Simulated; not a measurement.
# BNH (doublet): one geometry, many settings at distance B1–N2 = 1.951 Å

Aim: run BNH (doublet) at one geometry under a spread of methods and options, and see what each costs and gives.

Program: an electronic-structure code, Gaussian basis. Level of theory: the settings change from run to run. These are calculated values, not measurements.

24 further runs of the same task are left out: 5 for a known fault of the program, 16 that didn't finish, 3 set aside as unsound or not needed.

## (1) The geometry

The geometry derives from a PBE0/def2-TZVP stationary point (not a proven minimum). One bond is set to the value named and the two fragments are kept rigid.

3 atoms, charge 0, spin multiplicity 2.

Atoms are counted from 1 here; the program's logs count them from 0.

Bond lengths: N2–H3 0.993 Å.

Coordinates:

```xyz
3
BHN
B     0.0000    0.0000    1.6315
N     0.0000    0.0000   -0.3195
H     0.0000    0.0000   -1.3121
```

## (2) CISDT/STO-3G

in.yaml reads:

```yaml
crystal:
  periodic: [false, false, false]
  atoms:
    - {symbol: B, position_ang: [0.000000, 0.000000, 1.631546]}
    - {symbol: N, position_ang: [0.000000, 0.000000, -0.319454]}
    - {symbol: H, position_ang: [0.000000, 0.000000, -1.312093]}
basis:
  gaussian: {orbitals: STO-3G}
magnetization: {spin_polarized: false, initial_magnetization: 1}
hamiltonian: {pseudopotentials: {relativity: none}}
correlation: {active_space: {ras: {orbitals: [6, 1, 4], electrons: 13, max_holes: 3, max_particles: 3}, fixed_orbitals: true}}
output: {forces: true}
```

Launch:

```console
$ dft run in.yaml --threads 1 --pin off --events-out ev --progress --plain --max-ram 2393MiB
```

The program printed:

```text
Functional definition: HF
  name "HF"
  cite "Fock, Z. Phys. 61, 126 (1930) doi:10.1007/BF01340294"
  parent pbe
  exchange = exact_x
  correlation = 0
140 factors; integrals over basis functions are off by at most 3.6e-5 eV
mean field evaluation 1: about -2130.5203 eV, gradient 1.9e1 eV
mean field evaluation 2: about -2130.5643 eV, gradient 1.9e1 eV
mean field evaluation 4: about -2132.1391 eV, gradient 3.6e0 eV
mean field evaluation 8: about -2132.6687 eV, gradient 6.5e-2 eV
mean field evaluation 16: about -2132.6614 eV, gradient 5.7e-2 eV
mean field evaluation 32: about -2129.5842 eV, gradient 1.2e0 eV
mean field -2132.66108176 eV, -78.3738491850 hartree, gradient 2.6e-6 eV, S^2 0.750000; 4 other end points of the search recorded, 0 dependent functions left out
reference -2132.66108176 eV, -78.3738491850 hartree; 7, 6 occupied and 4, 5 virtual orbitals, 140 factors
state -2136.06485019 eV, -78.4989353677 hartree
the calculation of the forces begins
Total energy: -2136.06485019 eV, -78.4989353677 hartree
Atom 0 at     0.000000     0.000000     1.631546 Å, force     0.000000     0.000000    -5.568692 eV/Å
Atom 1 at     0.000000     0.000000    -0.319454 Å, force    -0.000000    -0.000000    10.064049 eV/Å
Atom 2 at     0.000000     0.000000    -1.312093 Å, force     0.000000     0.000000    -4.495357 eV/Å
Dipole moment:    -0.000000    -0.000000    -0.198700 e Å
```

Run time: 0.54 s. Hardware: 1 thread of Arm Neoverse V2, shared host.

From the report: 3,052 determinants.

## (3) CCSD(T) on ROHF/def2-SVP

in.yaml reads:

```yaml
crystal:
  periodic: [false, false, false]
  atoms:
    - {symbol: B, position_ang: [0.000000, 0.000000, 1.631546]}
    - {symbol: N, position_ang: [0.000000, 0.000000, -0.319454]}
    - {symbol: H, position_ang: [0.000000, 0.000000, -1.312093]}
basis:
  gaussian: {orbitals: def2-SVP}
magnetization: {spin_polarized: false, initial_magnetization: 1}
correlation: {method: ccsd_t, electrons: outside_noble_gas}
scf: {lower_state_search: light}
```

The command is unchanged.

The program printed (excerpt; [...] marks lines left out):

```text
Functional definition: HF
  name "HF"
  cite "Fock, Z. Phys. 61, 126 (1930) doi:10.1007/BF01340294"
  parent pbe
[...]
339 factors; integrals over basis functions are off by at most 8.9e-4 eV
[...]
mean field -2160.89055920 eV, -79.4112633462 hartree, gradient 2.0e-6 eV, S^2 0.750000; 5 other end points of the search recorded, 0 dependent functions left out
[...]
determinant -2160.89055920 eV, -79.4112633462 hartree, with singles and doubles -2167.32570914 eV, -79.6477507448 hartree
determinant -2151.51955981 eV, -79.0668854708 hartree, with singles and doubles -2159.66789499 eV, -79.3663312653 hartree
unrestricted determinant -2161.17144975 eV, -79.4215858835 hartree, S^2 1.6010
2 core orbitals not correlated: weight in the atoms' cores, before any rotation towards them, 1.000 or more for the frozen orbitals, at most 0.000 for the correlated occupied ones
reference -2160.89055920 eV, -79.4112633462 hartree; 5, 4 occupied and 26, 27 virtual orbitals, 339 factors
second order -5.41815456 eV of doubles, -0.07187559 eV of singles
cycle   1  -6.43667297 eV  change   -1.5e-3 eV  update   4.3e-3
[...]
cycle  11  -6.44238960 eV  change   -3.3e-6 eV  update   4.9e-6
perturbative correction -0.31272790 eV, -0.0114925382 hartree
Total energy: -2167.64567669 eV, -79.6595093353 hartree
```

Wall time 1.6 s (1 thread of Arm Neoverse V2, shared host).

From the report: correlation -6.7551 eV; T1 0.052; largest double amplitude 0.10.

## (4) CCSDT(Q)/B on UHF/6-31G

in.yaml reads:

```yaml
crystal:
  periodic: [false, false, false]
  atoms:
    - {symbol: B, position_ang: [0.000000, 0.000000, 1.631546]}
    - {symbol: N, position_ang: [0.000000, 0.000000, -0.319454]}
    - {symbol: H, position_ang: [0.000000, 0.000000, -1.312093]}
basis:
  gaussian: {orbitals: 6-31G, point_charges: [{charge: 0.50, position_ang: [4.669, 0.722, -0.603]}]}
magnetization: {spin_polarized: true, initial_magnetization: 1}
correlation: {method: ccsdt_q_b, electrons: outside_noble_gas}
output: {forces: true}
```

The command is unchanged.

The program printed (excerpt; [...] marks lines left out):

```text
Functional definition: HF
  name "HF"
  cite "Fock, Z. Phys. 61, 126 (1930) doi:10.1007/BF01340294"
  parent pbe
[...]
451 factors; integrals over basis functions are off by at most 5.7e-8 eV
[...]
mean field -2162.53910672 eV, -79.4718463502 hartree, gradient 7.6e-6 eV, S^2 0.916749; 23 other end points of the search recorded, 0 dependent functions left out
determinant -2162.53910672 eV, -79.4718463502 hartree, with singles and doubles -2166.88350682 eV, -79.6315001091 hartree
determinant -2162.49930970 eV, -79.4703838370 hartree, with singles and doubles -2166.84366874 eV, -79.6300360870 hartree
determinant -2162.49207652 eV, -79.4701180223 hartree, with singles and doubles -2166.85800658 eV, -79.6305629926 hartree
determinant -2161.57024012 eV, -79.4362411594 hartree, with singles and doubles -2165.08256961 eV, -79.5653168876 hartree
[...]
determinant -2162.53222022 eV, -79.4715932763 hartree, with singles and doubles -2166.90484984 eV, -79.6322844509 hartree
2 core orbitals not correlated: weight in the atoms' cores, before any rotation towards them, 1.000 or more for the frozen orbitals, at most 0.000 for the correlated occupied ones
reference -2162.53222022 eV, -79.4715932763 hartree; 5, 4 occupied and 13, 14 virtual orbitals, 451 factors
second order -3.53489707 eV of doubles, -0.00000000 eV of singles
cycle   1  -3.87779036 eV  change   -3.4e-1 eV  update   1.2e-1
[...]
cycle  25  -4.60309552 eV  change   -2.6e-7 eV  update   2.9e-7
perturbative correction -0.02020593 eV, -0.0007425542 hartree
[...]
Total energy: -2167.15552167 eV, -79.6414964707 hartree
Atom 0 at     0.000000     0.000000     1.631546 Å, force    -0.057291    -0.008859    -4.148353 eV/Å
Atom 1 at     0.000000     0.000000    -0.319454 Å, force     0.243837     0.037706     5.999303 eV/Å
Atom 2 at     0.000000     0.000000    -1.312093 Å, force    -0.161378    -0.024955    -1.862848 eV/Å
Dipole moment:    -0.035584    -0.005503    -0.117205 e Å
```

Run time: 13 s. Hardware: 1 thread of Arm Neoverse V2, shared host.

From the report: ⟨S²⟩ of the determinant 0.825 (pure doublet: 0.75); correlation -4.6233 eV; T1 0.045; largest double amplitude 0.11.

## (5) MP2 on ROHF/6-31++G**

in.yaml reads:

```yaml
crystal:
  periodic: [false, false, false]
  atoms:
    - {symbol: B, position_ang: [0.000000, 0.000000, 1.631546]}
    - {symbol: N, position_ang: [0.000000, 0.000000, -0.319454]}
    - {symbol: H, position_ang: [0.000000, 0.000000, -1.312093]}
basis:
  gaussian: {orbitals: "6-31++G**"}
magnetization: {spin_polarized: false, initial_magnetization: 1}
hamiltonian: {pseudopotentials: {relativity: none}}
correlation: {method: mp2, electrons: outside_noble_gas}
```

Launched as before.

The program printed (excerpt; [...] marks lines left out):

```text
Functional definition: HF
  name "HF"
  cite "Fock, Z. Phys. 61, 126 (1930) doi:10.1007/BF01340294"
  parent pbe
[...]
396 factors; integrals over basis functions are off by at most 9.1e-4 eV
[...]
mean field -2163.05942580 eV, -79.4909677238 hartree, gradient 3.4e-6 eV, S^2 0.750000; 5 other end points of the search recorded, 0 dependent functions left out
[...]
2 core orbitals not correlated: weight in the atoms' cores, before any rotation towards them, 1.000 or more for the frozen orbitals, at most 0.000 for the correlated occupied ones
reference -2163.05942580 eV, -79.4909677238 hartree; 5, 4 occupied and 37, 38 virtual orbitals, 396 factors
second order -5.60665974 eV of doubles, -0.07134064 eV of singles
Total energy: -2168.73742618 eV, -79.6996303891 hartree
```

Run time: 0.72 s. Hardware: 1 thread of Arm Neoverse V2, shared host.

## (6) CCSDT(Q) on ROHF/def2-SVP

in.yaml reads:

```yaml
crystal:
  periodic: [false, false, false]
  atoms:
    - {symbol: B, position_ang: [0.000000, 0.000000, 1.631546]}
    - {symbol: N, position_ang: [0.000000, 0.000000, -0.319454]}
    - {symbol: H, position_ang: [0.000000, 0.000000, -1.312093]}
basis:
  gaussian: {orbitals: def2-SVP}
magnetization: {spin_polarized: false, initial_magnetization: 1}
correlation: {method: ccsdt_q, electrons: outside_noble_gas}
```

Launched as before.

The program printed (excerpt; [...] marks lines left out):

```text
Functional definition: HF
  name "HF"
  cite "Fock, Z. Phys. 61, 126 (1930) doi:10.1007/BF01340294"
  parent pbe
[...]
574 factors; integrals over basis functions are off by at most 1.1e-7 eV
[...]
mean field -2160.89057051 eV, -79.4112637619 hartree, gradient 2.0e-6 eV, S^2 0.750000; 5 other end points of the search recorded, 0 dependent functions left out
[...]
determinant -2160.89057051 eV, -79.4112637619 hartree, with singles and doubles -2167.32574832 eV, -79.6477521847 hartree
determinant -2151.51961353 eV, -79.0668874449 hartree, with singles and doubles -2159.66794106 eV, -79.3663329585 hartree
unrestricted determinant -2161.17146191 eV, -79.4215863305 hartree, S^2 1.6010
2 core orbitals not correlated: weight in the atoms' cores, before any rotation towards them, 1.000 or more for the frozen orbitals, at most 0.000 for the correlated occupied ones
reference -2160.89057051 eV, -79.4112637619 hartree; 5, 4 occupied and 26, 27 virtual orbitals, 574 factors
second order -5.41819660 eV of doubles, -0.07187493 eV of singles
cycle   1  -5.90787784 eV  change   -4.2e-1 eV  update   1.4e-1
[...]
cycle  28  -6.81054500 eV  change   -3.1e-7 eV  update   7.6e-7
perturbative correction -0.02947335 eV, -0.0010831257 hartree
Total energy: -2167.73058886 eV, -79.6626297999 hartree
```

Wall time 9 s (1 thread of Arm Neoverse V2, shared host).

From the report: correlation -6.8400 eV; T1 0.059; largest double amplitude 0.13.

## (7) BCCD on UHF/aug-cc-pVDZ

in.yaml reads:

```yaml
crystal:
  periodic: [false, false, false]
  atoms:
    - {symbol: B, position_ang: [0.000000, 0.000000, 1.631546]}
    - {symbol: N, position_ang: [0.000000, 0.000000, -0.319454]}
    - {symbol: H, position_ang: [0.000000, 0.000000, -1.312093]}
basis:
  gaussian: {orbitals: aug-cc-pVDZ}
magnetization: {spin_polarized: true, initial_magnetization: 1}
correlation: {method: bccd, electrons: outside_noble_gas}
accuracy: high
```

The command is unchanged.

The program printed (excerpt; [...] marks lines left out):

```text
Functional definition: HF
  name "HF"
  cite "Fock, Z. Phys. 61, 126 (1930) doi:10.1007/BF01340294"
  parent pbe
[...]
984 factors; integrals over basis functions are off by at most 2.8e-9 eV
[...]
mean field -2163.50378522 eV, -79.5072976314 hartree, gradient 1.8e-8 eV, S^2 1.450649; 25 other end points of the search recorded, 0 dependent functions left out
determinant -2163.50378522 eV, -79.5072976314 hartree, with singles and doubles -2170.04257617 eV, -79.7475937664 hartree
determinant -2162.43053106 eV, -79.4678562683 hartree, with singles and doubles -2167.91634554 eV, -79.6694562320 hartree
determinant -2161.78795696 eV, -79.4442421059 hartree, with singles and doubles -2167.31133648 eV, -79.6472225594 hartree
determinant -2161.78769347 eV, -79.4442324227 hartree, with singles and doubles -2167.31651050 eV, -79.6474127009 hartree
determinant -2160.97208707 eV, -79.4142594402 hartree, with singles and doubles -2166.48557757 eV, -79.6168764791 hartree
determinant -2160.58132374 eV, -79.3998991530 hartree, with singles and doubles -2167.15640470 eV, -79.6415289214 hartree
determinant -2160.17786966 eV, -79.3850724887 hartree, with singles and doubles -2165.95101138 eV, -79.5972315340 hartree
determinant -2159.24049416 eV, -79.3506245744 hartree, with singles and doubles -2166.46041752 eV, -79.6159518643 hartree
2 core orbitals not correlated: weight in the atoms' cores, before any rotation towards them, 1.000 or more for the frozen orbitals, at most 0.000 for the correlated occupied ones
reference -2163.50378522 eV, -79.5072976314 hartree; 5, 4 occupied and 48, 49 virtual orbitals, 984 factors
second order -4.95829897 eV of doubles, -0.00000000 eV of singles
cycle   1  -6.51012908 eV  change   -1.5e-1 eV  update   9.2e-2
[...]
cycle  39  -6.58749164 eV  change   2.4e-10 eV  update  2.5e-10
WARN: the results are in doubt because among natural orbitals full CI differs from the method by -0.251 eV
Total energy: -2170.09127686 eV, -79.7493834840 hartree
In doubt: among natural orbitals full CI differs from the method by -0.251 eV
```

Run time: 22 s. Hardware: 1 thread of Arm Neoverse V2, shared host; peak memory 0.31 GiB.

From the report: ⟨S²⟩ of the determinant 1.451 (pure doublet: 0.75); correlation -6.5875 eV; largest double amplitude 0.06. The determinant is far from a pure spin state, so its energy mixes those of several spin states (harmless only where they are near-degenerate, as at dissociation). The program marks this result as in doubt; its last lines say why.

## (8) The runs in one table

 † marks a result that the program doubts.

```
                                          level         correlated  functions  energy (eV)    time
                                   CISDT/STO-3G                all         11   -2136.0649  0.54 s
                       CCSD(T) on ROHF/def2-SVP  outside noble gas         33   -2167.6457   1.6 s
CCSDT(Q)/B on UHF/6-31G (beside a point charge)  outside noble gas         20   -2167.1555    13 s
                          MP2 on ROHF/6-31++G**  outside noble gas         44   -2168.7374  0.72 s
                      CCSDT(Q) on ROHF/def2-SVP  outside noble gas         33   -2167.7306     9 s
                      BCCD on UHF/aug-cc-pVDZ †  outside noble gas         55   -2170.0913    22 s
```

## (9) Outcome

```
quantity                            value
    runs                                6
quickest             CISDT/STO-3G, 0.54 s
 slowest  BCCD on UHF/aug-cc-pVDZ †, 22 s
```

What this shows: Total energies in different bases, with other cores or another treatment of relativity can't be set against each other. BCCD on UHF/aug-cc-pVDZ † took 41 times as long as CISDT/STO-3G; the jobs differ in more than the method.
